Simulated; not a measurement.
Question: BN (zinc blende, F-43m) is relaxed with the unnamed program at the LDA level (PAW). What lattice parameters of the conventional cell result?

Answer: a = 3.580 Å.

Question: Is it a metal or does it have a gap at this level?

Answer: A gap of 4.39 eV, indirect.

Measured, for comparison: gap (eV) 6.20 [room temperature; 300 K; as given in arXiv:1206.3780] against 4.39; a (Å) 3.593 [static lattice; 0 K; as given in Tamar Goldzak, Xiao Wang, Hong-Zhou Ye et al., The Journal of Chemical Physics (2022), arXiv:2208.04865] against 3.580. The calculation is for a static lattice.

The cell was relaxed with LDA under the symmetry of its start; phonons on a q-mesh show no instability.

Potentials: the earlier of the program's two PAW sets. The files were generated under PBE; for other functionals the program regenerates the frozen cores, and for LDA and PBEsol the local potential too.
